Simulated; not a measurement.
Task: SnSe2 (CdI2 type, P-3m1) is relaxed with DFT-LDA with PAW potentials. What lattice parameters of the conventional cell result?

Result: a = 3.802 Å, c = 5.890 Å.

Task: Give the free coordinates with the occupied sites.

Result: In one choice of origin and axes:

```json
[
 {"atom": "Sn", "site": "1a", "symmetry": "-3m.", "x": "0.0000", "y": "0.0000", "z": "0.0000"},
 {"atom": "Se", "site": "2d", "symmetry": "3m.", "x": "0.3333", "y": "0.6667", "z": "0.2676"}
]
```

Task: Is it a metal or does it have a gap at this level?

Result: A gap of 0.15 eV, indirect.

Measured, for comparison: gap (eV) 0.98 [indirect; temperature not stated; as given in Joseph M. Gonzalez, Ivan I. Oleynik, Physical review. B. (2016), arXiv:1609.04381] against 0.15 (no spin–orbit coupling); c (Å) 6.140 [temperature not stated; as given in Joseph M. Gonzalez, Ivan I. Oleynik, Physical review. B. (2016), arXiv:1609.04381] against 5.890. The calculation is for a static lattice.

The LDA relaxation kept the symmetry of its start; of distortions, only those at the zone centre were tested. A crystal of weakly bound layers computed without a dispersion correction: the cell and the soft elastic constants depend strongly on that. Spin–orbit coupling is left out wherever it is not named.

Potentials: the later of the program's two PAW sets.
